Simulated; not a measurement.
Bulk modulus and its pressure derivative give the pressure that a small compression needs; a soft, simple solid makes a sensitive pressure gauge, a stiff one a good anvil or seat.

The yardstick is NaCl. Hydrostatic compression by 3 % of the volume (V₀/V = 1.0309), no change of phase.

Where the numbers come from: B₀, B₀′: PBEsol, Birch–Murnaghan fit of energy against volume; volume per atom: PBEsol, relaxed cell.

Runs started from generated or typed cells of the structure named: NaCl; HfO2; LiTaO3; fcc Sr. No claim is made that these are known or stable phases: ZrO2 (Pnma, oP12). Over 15 meV/atom above the lowest phase of their formula at hand: ZrO2 (Pnma, oP12) (27 meV/atom, r²SCAN), HfO2 (48 meV/atom, r²SCAN). Known as high-temperature phases, here as static cells: HfO2. Spin–orbit coupling is left out unless named.

The figures follow from the printed values by these rules: linear estimate = B₀ × compression; P = (B₀/B₀′)[(V₀/V)^B₀′ − 1]; modulus under load = B₀ + B₀′P; relative pressure = P/P_ref.

| crystal | B₀ (GPa) | B₀′ | V (Å³/atom) | measured B₀ (GPa) | linear estimate (GPa) | Murnaghan pressure (GPa) | modulus there (GPa) | pressure (relative) |
|---|---|---|---|---|---|---|---|---|
| ZrO2 (Pnma, oP12) | 163 | 4.6 | 11.77 | – | 4.9 | 5.324 | 187 | 6.3 |
| NaCl (rock salt), reference | 25.8 | 4.7 | 21.97 | 27.6 | 0.77 | 0.8441 | 29.8 | 1.00 |
| HfO2 (P4₂/nmc) | 193 | 5.8 | 10.96 | – | 5.8 | 6.424 | 230 | 7.6 |
| LiTaO3 (R3c) | 121 | 5.3 | 10.50 | – | 3.6 | 3.996 | 142 | 8.0 |
| fcc Sr | 12.5 | 3.7 | 51.85 | 12.5 | 0.38 | 0.4026 | 14.0 | 0.48 |

Task: Check the column «pressure (relative)» against the rules: one row is wrong. Find and correct it.

Result: The row of LiTaO3 shows 8.0. From its own inputs, relative pressure: 3.996/0.8441 = 4.7. The other rows agree with the rules.

With the correction: By relative pressure (highest first): HfO2 (7.6 ± 0.38), ZrO2 (Pnma, oP12) (6.3 ± 0.32), LiTaO3 (4.7 ± 0.24), NaCl (1.00 ± 0.050), fcc Sr (0.48 ± 0.024). The ± follows from allowances picked for this note (B₀ 5 %, B₀′ 0.4), carried to first order and added in quadrature, each row's own inputs moving alone; ≈ joins neighbours closer than their two ± added in quadrature.

B₀, computed minus measured: NaCl −7 %, fcc Sr 0 %.

B₀′ is the least certain number of such a fit, often by half a unit. Where several phases of a formula are at hand, those over 0.1 eV/atom above the lowest were not drawn (by r²SCAN where it compared them, else by the largest value; a layered or molecular lowest phase counts only with a dispersion term); other phases could lie lower still. Rows were sampled with a lean to familiar crystals, related or not, whatever their agreement with measurement; tables with many equal figures were not kept. Limits of the draw: no layered crystals, B₀′ of 2 to 8; no unfamiliar magnets, and cubic perovskites only if shown or known to be stable. As a rule kept out of such tables: 4f compounds, open-shell compounds run without a Hubbard term, cells found unstable in the tests at hand, cells close to a higher symmetry, and runs set to a pressure or over 12 % in volume from the crystal's fullest run. A dash marks a value that is not given here.

A measured value of the kinds listed is shown where the reference table holds a checked lead value of that kind for the structure, not marked there as doubtful, approximate or recalled, whatever its agreement with ours; values from the Materials Project, the COD, web pages and sources after 2024 are not used, and direct gaps only where our runs find the gap direct. Measured values: NaCl B₀ (static lattice; 0 K value with the zero-point phonon effect removed), as given in Mejia-Rodriguez et al. 2018, arXiv:1807.09216. fcc Sr B₀ (static lattice; corrected for temperature and zero-point phonon effects), as given in Levämäki et al. 2014, arXiv:1402.3671.
